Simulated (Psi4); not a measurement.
**H2CO (formaldehyde): M06-2X/def2-TZVPP**

What is the vertical ionisation energy of H2CO (formaldehyde) at M06-2X/def2-TZVPP? 

The results are computed with Psi4 1.11.

2 further runs of the same task are left out: 2 set aside as unsound or not needed.

**Measured values to compare with.**

NIST CCCBDB quotes, for the gas: vertical ionisation energy 10.88 eV; dipole moment 2.33 D.

The runs below are set against these values where they give the same quantity.

### 1 Starting point

The species is H2CO (4 atoms), meant as a singlet with charge 0. As SMILES, `C=O`. Geometry: relaxed at PBE0-D4/def2-TZVP.

Bond lengths: C1–O2 1.195 Å, C1–H3 1.109 Å, C1–H4 1.109 Å. Angles: O2–C1–H3 122.0°, O2–C1–H4 122.0°, H3–C1–H4 116.0°.

### 2 Energy and gradient at M06-2X/def2-TZVPP

Input file input.inp:

```
memory 1600 mb

molecule molecule1 {
  0 1
  C
  O 1 1.195366
  H 1 1.108684 2 122.0273
  H 1 1.108774 3 115.9503 2 179.9965
  units angstrom
  symmetry c1
  no_reorient
  no_com
}

set basis def2-TZVPP
set reference rks
set puream true
set e_convergence 1e-09
set d_convergence 1e-08
set scf_type pk
set dft_radial_points 99
set dft_spherical_points 590

energy_value, wavefunction = gradient('m06-2x', return_wfn=True)
oeprop(wavefunction, 'WIBERG_LOWDIN_INDICES', 'QUADRUPOLE', 'DIPOLE')
```

Started as:

```bash
$ psi4 -i input.inp -o input.out -n 1
```

input.out:

```text
[...]
  Running in c1 symmetry.
[...]
  Nuclear repulsion =   31.458071317381854
[...]
  Multiplicity = 1
[...]
  Nalpha       = 8
  Nbeta        = 8
[...]
    Number of basis functions: 90
[...]
   @RKS iter   1:  -114.41836986222414   -4.73034e-01   5.04676e-03 DIIS/ADIIS
[...]
   @RKS iter  10:  -114.49985726856907   -9.94760e-13   1.33635e-09 DIIS
[...]
    Orbital Energies [Eh]
    ---------------------
    Doubly Occupied:
       1A    -19.647322     2A    -10.639868     3A     -1.193436
       4A     -0.726441     5A     -0.581480     6A     -0.539633
       7A     -0.479408     8A     -0.347848
[...]
  @RKS Final Energy:  -114.49985726856907
   => Energetics <=
    Nuclear Repulsion Energy =             31.4580713173818545
    One-Electron Energy =                -217.7809984983302343
    Two-Electron Energy =                  78.8870406347098765
    DFT Exchange-Correlation Energy =      -7.0639707223305805
    Empirical Dispersion Energy =           0.0000000000000000
    VV10 Nonlocal Energy =                  0.0000000000000000
    Total Energy =                       -114.4998572685690732
[...]
  -Total Gradient:
     Atom            X                  Y                   Z
    ------   -----------------  -----------------  -----------------
       1        0.000007023477     0.000052125767     0.002139183231
       2       -0.000002237215    -0.000006054739     0.002210660842
       3       -0.000002302719     0.002128887245    -0.002161030165
       4       -0.000002443306    -0.002174922202    -0.002181751461
[...]
 Multipole Moments:
 ------------------------------------------------------------------------------------
     Multipole            Electronic (a.u.)      Nuclear  (a.u.)        Total (a.u.)
 ------------------------------------------------------------------------------------
 L = 1.  Multiply by 2.5417464519 to convert [e a0] to [Debye]
 Dipole X            :          0.0000435           -0.0000532           -0.0000097
 Dipole Y            :          0.0001468           -0.0001107            0.0000361
 Dipole Z            :          1.2778316           -2.2199749           -0.9421432
 Magnitude           :                                                    0.9421432
 L = 2.  Multiply by 1.3450342976 to convert [e a0^2] to [Debye ang]
 Quadrupole XX       :         -8.6873411            0.0000000           -8.6873411
 Quadrupole XY       :         -0.0002022            0.0002044            0.0000023
[...]
```

It took 28 s on 1 thread of Intel Xeon Platinum 8375C at 2.90GHz (Ice Lake), shared host; peak memory 0.79 GiB.

### 3 The doublet cation at the same level

Input file ch2o.py:

```python
import psi4

psi4.set_memory('1600 MB')
psi4.set_num_threads(1)
psi4.core.set_output_file('output.dat', False)

m = psi4.geometry("""
1 2
C
O 1 1.195366
H 1 1.108684 2 122.0273
H 1 1.108774 3 115.9503 2 179.9965
units angstrom
symmetry c1
""")

psi4.set_options({
    'basis': 'def2-TZVPP',
    'reference': 'uks',
    'puream': True,
    'e_convergence': 1e-09,
    'd_convergence': 1e-08,
    'scf_type': 'pk',
    'dft_radial_points': 99,
    'dft_spherical_points': 590,
    'maxiter': 200,
})

energy_value, wavefunction = psi4.gradient('M06-2X', molecule=m, return_wfn=True)
psi4.oeprop(wavefunction, 'QUADRUPOLE', 'WIBERG_LOWDIN_INDICES', 'DIPOLE', title='M06-2X')
print('gradient / Eh bohr^-1')
print(energy_value.np.round(6))
print(f'energy = {wavefunction.energy():.10f} Eh')
```

Started as:

```bash
$ python ch2o.py
```

output.dat (excerpt; [...] marks lines left out):

```text
[...]
  Running in c1 symmetry.
[...]
  Nuclear repulsion =   31.458071317381854
[...]
  Multiplicity = 2
[...]
  Nalpha       = 8
  Nbeta        = 7
[...]
    Number of basis functions: 90
[...]
   @UKS iter   1:  -114.07058524358681   -1.25250e-01   2.07101e-03 DIIS/ADIIS
[...]
   @UKS iter  13:  -114.09683307793550   -2.79954e-12   3.38450e-09 DIIS
[...]
   @S^2 Observed:                7.626020012E-01
[...]
  @UKS Final Energy:  -114.09683307793550
   => Energetics <=
    Nuclear Repulsion Energy =             31.4580713173818545
    One-Electron Energy =                -211.7499303862750821
    Two-Electron Energy =                  73.0645873746598511
    DFT Exchange-Correlation Energy =      -6.8695613837021314
    Empirical Dispersion Energy =           0.0000000000000000
    VV10 Nonlocal Energy =                  0.0000000000000000
    Total Energy =                       -114.0968330779355000
[...]
  -Total Gradient:
     Atom            X                  Y                   Z
    ------   -----------------  -----------------  -----------------
       1        0.000005315037     0.000043548159    -0.016409021340
       2       -0.000001647980    -0.000001046595     0.021598702301
       3       -0.000002018335    -0.007303234008    -0.002570093189
       4       -0.000001547653     0.007260762357    -0.002595269707
[...]
 Multipole Moments:
 ------------------------------------------------------------------------------------
     Multipole            Electronic (a.u.)      Nuclear  (a.u.)        Total (a.u.)
 ------------------------------------------------------------------------------------
 L = 1.  Multiply by 2.5417464519 to convert [e a0] to [Debye]
 Dipole X            :          0.0000335           -0.0000532           -0.0000197
 Dipole Y            :          0.0000489           -0.0001107           -0.0000618
 Dipole Z            :          0.8310817           -2.2199749           -1.3888932
 Magnitude           :                                                    1.3888932
 L = 2.  Multiply by 1.3450342976 to convert [e a0^2] to [Debye ang]
 Quadrupole XX       :         -7.2283348            0.0000000           -7.2283348
 Quadrupole XY       :         -0.0001420            0.0002044            0.0000624
[...]
```

The script printed:

```text
gradient / Eh bohr^-1
[[ 5.0000e-06  4.4000e-05 -1.6409e-02]
 [-2.0000e-06 -1.0000e-06  2.1599e-02]
 [-2.0000e-06 -7.3030e-03 -2.5700e-03]
 [-2.0000e-06  7.2610e-03 -2.5950e-03]]
energy = -114.0968330779 Eh
```

Run time: 47 s. Hardware: 1 thread of Intel Xeon Platinum 8375C at 2.90GHz (Ice Lake), shared host; peak memory 0.79 GiB.

### 4 Summary of results

At M06-2X/def2-TZVPP:

| quantity | value |
| --- | --- |
| singlet H2CO: total energy | -114.49986 Eh |
| singlet H2CO: dipole moment | 2.39 D |
| singlet H2CO: HOMO energy | -9.47 eV |
| singlet H2CO: LUMO energy | -0.08 eV |
| singlet H2CO: HOMO–LUMO gap | 9.39 eV |
| singlet H2CO: largest force on an atom | 0.158 eV/Å |
| doublet cation: total energy | -114.09683 Eh |
| doublet cation: HOMO energy (highest over α and β) | -20.75 eV |
| doublet cation: LUMO energy (lowest over α and β) | -12.57 eV |
| doublet cation: ⟨S²⟩ | 0.763 |
| doublet cation: largest force on an atom | 1.111 eV/Å |
| vertical ionisation energy (to the doublet cation) | 10.967 eV |

Removing an electron at fixed nuclei costs 10.97 eV (1058 kJ/mol). −ε(HOMO) before ionisation, 9.47 eV, is 1.50 eV below this ionisation energy. The measured vertical value is 10.88 eV (NIST CCCBDB): this level is 0.09 eV (0.8 %) too high. At M06-2X/def2-TZVPP: Experiment gives 2.33 D for the dipole moment (NIST CCCBDB), so the computed value is 0.06 D (2.8 %) too high.
